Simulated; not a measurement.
**SiCF+ (singlet): one geometry, many settings**

What do other methods and options give for SiCF+ (singlet) at this geometry, and how long do they take?

The runs use an electronic-structure code, Gaussian basis; the settings change from run to run.

28 further runs of the same task are left out: 8 for a known fault of the program, 11 that didn't finish, 9 set aside as unsound or not needed.

### Step 1. The system

The geometry is a PBE0/def2-TZVP stationary point (not a proven minimum) of the parent state, kept for this charge and spin.

3 atoms, charge 1, spin multiplicity 1.

Atoms are counted from 1 here; the program's logs count them from 0.

Bond lengths: C1–Si2 1.730 Å, Si2–F3 1.588 Å. Angles: C1–Si2–F3 180.0°.

### Step 2. HF/6-31++G**

in.yaml reads:

```yaml
crystal:
  periodic: [false, false, false]
  atoms:
    - {symbol: C, position_ang: [0.000000, 0.000000, 1.682800]}
    - {symbol: Si, position_ang: [0.000000, 0.000000, -0.047400]}
    - {symbol: F, position_ang: [0.000000, 0.000000, -1.635400]}
basis:
  gaussian: {orbitals: "6-31++G**"}
total_charge: 1
magnetization: {spin_polarized: false}
hamiltonian: {xc: hf}
output: {orbitals: {seedname: orbitals}}
```

On the command line:

```sh
> dft run in.yaml --threads 1 --pin off --events-out ev --progress --plain --max-ram 2393MiB
```

The program printed:

```text
Functional definition: HF
  name "HF"
  cite "Fock, Z. Phys. 61, 126 (1930) doi:10.1007/BF01340294"
  parent pbe
  exchange = exact_x
  correlation = 0
700 factors; their error is unknown
mean field evaluation 1: about -11577.4075 eV, gradient 5.7e1 eV
mean field evaluation 2: about -11579.2581 eV, gradient 4.9e1 eV
mean field evaluation 4: about -11582.9397 eV, gradient 1.1e0 eV
mean field evaluation 8: about -11582.9622 eV, gradient 1.1e-1 eV
mean field evaluation 16: about -11583.1860 eV, gradient 2.7e0 eV
mean field evaluation 32: about -11577.4073 eV, gradient 5.7e1 eV
mean field -11583.26050481 eV, -425.6769721357 hartree, gradient 2.5e-5 eV, S^2 0.000000; 0 other end points of the search recorded, 0 dependent functions left out
reference -11583.26050481 eV, -425.6769721357 hartree; 14, 14 occupied and 47, 47 virtual orbitals, 700 factors
Total energy: -11583.26050481 eV, -425.6769721357 hartree
```

Run time: 0.3 s. Hardware: 1 thread of Arm Neoverse V2, shared host.

### Step 3. NEVPT2(6,6)/STO-3G

in.yaml, as its differences from that of step 2:

```diff
@@ -7,6 +7,4 @@
 basis:
-  gaussian: {orbitals: "6-31++G**"}
+  gaussian: {orbitals: STO-3G}
 total_charge: 1
-magnetization: {spin_polarized: false}
-hamiltonian: {xc: hf}
-output: {orbitals: {seedname: orbitals}}
+correlation: {method: sc_nevpt2, electrons: all, active_space: {window: {electrons: 6, orbitals: 6}}}
```

Launched as before.

The program printed (excerpt; [...] marks lines left out):

```text
Functional definition: HF
  name "HF"
  cite "Fock, Z. Phys. 61, 126 (1930) doi:10.1007/BF01340294"
  parent pbe
[...]
229 factors; integrals over basis functions are off by at most 2.7e-5 eV
[...]
mean field -11443.07233878 eV, -420.5251520571 hartree, gradient 2.7e-6 eV, S^2 0.000000; 6 other end points of the search recorded, 0 dependent functions left out; unrestricted orbitals would lower it
reference -11443.07233878 eV, -420.5251520571 hartree; 14, 14 occupied and 5, 5 virtual orbitals, 229 factors
state -11446.16367636 eV, -420.6387566178 hartree
state -11446.16367636 eV, -420.6387566178 hartree; corrected -11447.54707675 eV, -420.6895956446 hartree
state -11446.03578409 eV, -420.6340566637 hartree
state -11446.03578409 eV, -420.6340566637 hartree; corrected -11447.33667642 eV, -420.6818635749 hartree
state -11446.16367636 eV, -420.6387566178 hartree; corrected -11447.54707675 eV, -420.6895956446 hartree
[...]
Total energy: -11447.54707675 eV, -420.6895956446 hartree
```

It took 1.7 s on 1 thread of Arm Neoverse V2, shared host.

From the report: 200 determinants; active occupations 1.97, 1.88, 1.85, 0.15, 0.08, 0.07.

### Step 4. CISD/cc-pVDZ

in.yaml reads:

```yaml
crystal:
  periodic: [false, false, false]
  atoms:
    - {symbol: C, position_ang: [0.000000, 0.000000, 1.682800]}
    - {symbol: Si, position_ang: [0.000000, 0.000000, -0.047400]}
    - {symbol: F, position_ang: [0.000000, 0.000000, -1.635400]}
basis:
  gaussian: {orbitals: cc-pVDZ}
total_charge: 1
correlation: {active_space: {ras: {orbitals: [7, 0, 32], electrons: 14, max_holes: 2, max_particles: 2}, fixed_orbitals: true}}
accuracy: high
output: {forces: true}
```

Same command.

The program printed (excerpt; [...] marks lines left out):

```text
Functional definition: HF
  name "HF"
  cite "Fock, Z. Phys. 61, 126 (1930) doi:10.1007/BF01340294"
  parent pbe
[...]
889 factors; integrals over basis functions are off by at most 3.3e-9 eV
[...]
mean field -11583.59794454 eV, -425.6893728171 hartree, gradient 3.2e-8 eV, S^2 0.000000; 4 other end points of the search recorded, 0 dependent functions left out
reference -11583.59794454 eV, -425.6893728171 hartree; 14, 14 occupied and 32, 32 virtual orbitals, 889 factors
state -11593.11994656 eV, -426.0392999372 hartree
[...]
Total energy: -11593.11994656 eV, -426.0392999372 hartree
Atom 0 at     0.000000     0.000000     1.682800 Å, force    -0.000000     0.000000     3.895232 eV/Å
Atom 1 at     0.000000     0.000000    -0.047400 Å, force     0.000000    -0.000000    -4.033016 eV/Å
Atom 2 at     0.000000     0.000000    -1.635400 Å, force    -0.000000     0.000000     0.137784 eV/Å
Dipole moment:     0.000000     0.000000     0.306939 e Å
```

Run time: 2.8 s. Hardware: 1 thread of Arm Neoverse V2, shared host.

From the report: 19,061 determinants.

### Step 5. CCSDT on RHF/def2-SVP

in.yaml reads:

```yaml
crystal:
  periodic: [false, false, false]
  atoms:
    - {symbol: C, position_ang: [0.000000, 0.000000, 1.682800]}
    - {symbol: Si, position_ang: [0.000000, 0.000000, -0.047400]}
    - {symbol: F, position_ang: [0.000000, 0.000000, -1.635400]}
basis:
  gaussian: {orbitals: def2-SVP}
total_charge: 1
magnetization: {spin_polarized: false}
correlation: {method: ccsdt, electrons: valence}
```

Same command.

The program printed (excerpt; [...] marks lines left out):

```text
Functional definition: HF
  name "HF"
  cite "Fock, Z. Phys. 61, 126 (1930) doi:10.1007/BF01340294"
  parent pbe
[...]
733 factors; integrals over basis functions are off by at most 2.2e-7 eV
[...]
mean field -11577.68969127 eV, -425.4722485141 hartree, gradient 1.6e-6 eV, S^2 0.000000; 8 other end points of the search recorded, 0 dependent functions left out; unrestricted orbitals would lower it
[...]
determinant -11577.68969127 eV, -425.4722485141 hartree, with singles and doubles -11588.36147450 eV, -425.8644293145 hartree
determinant -11573.43961006 eV, -425.3160609105 hartree, with singles and doubles -11584.54114807 eV, -425.7240349074 hartree
unrestricted determinant -11578.89846735 eV, -425.5166702160 hartree, S^2 1.2422
7 core orbitals not correlated: weight in the atoms' cores, before any rotation towards them, 1.000 or more for the frozen orbitals, at most 0.000 for the correlated occupied ones
reference -11577.68969127 eV, -425.4722485141 hartree; 7, 7 occupied and 32, 32 virtual orbitals, 733 factors
second order -9.87910586 eV of doubles, -0.00000000 eV of singles
cycle   1  -10.05696180 eV  change   -1.8e-1 eV  update   1.4e-1
[...]
cycle  35  -11.18066771 eV  change    1.5e-6 eV  update   1.1e-6
Total energy: -11588.87035898 eV, -425.8831304739 hartree
```

It took 9.5 s on 1 thread of Arm Neoverse V2, shared host.

From the report: correlation -11.1807 eV; T1 0.028; largest double amplitude 0.40.

### Step 6. BCCD(T) on UHF/cc-pVDZ

in.yaml, as its differences from that of step 5:

```diff
@@ -7,5 +7,6 @@
 basis:
-  gaussian: {orbitals: def2-SVP}
+  gaussian: {orbitals: cc-pVDZ}
 total_charge: 1
-magnetization: {spin_polarized: false}
-correlation: {method: ccsdt, electrons: valence}
+magnetization: {spin_polarized: true, initial_magnetization: 0}
+correlation: {method: bccd_t, electrons: outside_noble_gas}
+output: {forces: true}
```

Launched as before.

The program printed (excerpt; [...] marks lines left out):

```text
Functional definition: HF
  name "HF"
  cite "Fock, Z. Phys. 61, 126 (1930) doi:10.1007/BF01340294"
  parent pbe
[...]
447 factors; integrals over basis functions are off by at most 8.7e-4 eV
[...]
mean field -11584.82643798 eV, -425.7345191184 hartree, gradient 1.2e-6 eV, S^2 1.131823; 30 other end points of the search recorded, 0 dependent functions left out
determinant -11584.82643798 eV, -425.7345191184 hartree, with singles and doubles -11594.95272933 eV, -426.1066534617 hartree
determinant -11583.99452786 eV, -425.7039469855 hartree, with singles and doubles -11594.19584635 eV, -426.0788385252 hartree
determinant -11583.69961256 eV, -425.6931090479 hartree, with singles and doubles -11594.27314203 eV, -426.0816790891 hartree
determinant -11583.68302153 eV, -425.6924993387 hartree, with singles and doubles -11594.26776661 eV, -426.0814815458 hartree
[...]
reference -11584.82643798 eV, -425.7345191184 hartree; 7, 7 occupied and 32, 32 virtual orbitals, 447 factors
second order -9.29874138 eV of doubles, -0.00000000 eV of singles
cycle   1  -10.08380131 eV  change    4.2e-2 eV  update   2.9e-2
[...]
cycle  25  -10.11662540 eV  change   -2.3e-7 eV  update   2.0e-7
perturbative correction -0.50377723 eV, -0.0185134716 hartree
WARN: the results are in doubt because among natural orbitals full CI differs from the method by +0.729 eV
[...]
Total energy: -11595.44684061 eV, -426.1248117162 hartree
Atom 0 at     0.000000     0.000000     1.682800 Å, force     0.000000     0.000000     4.053546 eV/Å
Atom 1 at     0.000000     0.000000    -0.047400 Å, force    -0.000000    -0.000000    -3.526868 eV/Å
Atom 2 at     0.000000     0.000000    -1.635400 Å, force    -0.000000     0.000000    -0.526678 eV/Å
Dipole moment:     0.000000     0.000000     0.319926 e Å
In doubt: among natural orbitals full CI differs from the method by +0.729 eV
```

Wall time 18 s (1 thread of Arm Neoverse V2, shared host).

From the report: ⟨S²⟩ of the determinant 1.132 (pure singlet: 0.00); correlation -10.6204 eV; largest double amplitude 0.13. The determinant is far from a pure spin state, so its energy mixes those of several spin states (harmless only where they are near-degenerate, as at dissociation). The program marks this result as in doubt; its last lines say why.

### Step 7. The runs in one table

 † marks a result that the program doubts.

```csv
level,correlated,functions,energy (eV),time
HF/6-31++G**,,61,-11583.2605,0.3 s
"NEVPT2(6,6)/STO-3G",all,19,-11447.5471,1.7 s
CISD/cc-pVDZ,outside noble gas,46,-11593.1199,2.8 s
CCSDT on RHF/def2-SVP,valence,46,-11588.8704,9.5 s
BCCD(T) on UHF/cc-pVDZ †,outside noble gas,46,-11595.4468,18 s
```

### Step 8. Results

| quantity | value |
| --- | --- |
| runs | 5 |
| quickest | HF/6-31++G**, 0.3 s |
| slowest | BCCD(T) on UHF/cc-pVDZ †, 18 s |

What this shows: Total energies in different bases, with other cores or another treatment of relativity can't be set against each other. BCCD(T) on UHF/cc-pVDZ † took 58 times as long as HF/6-31++G**; the jobs differ in more than the method.
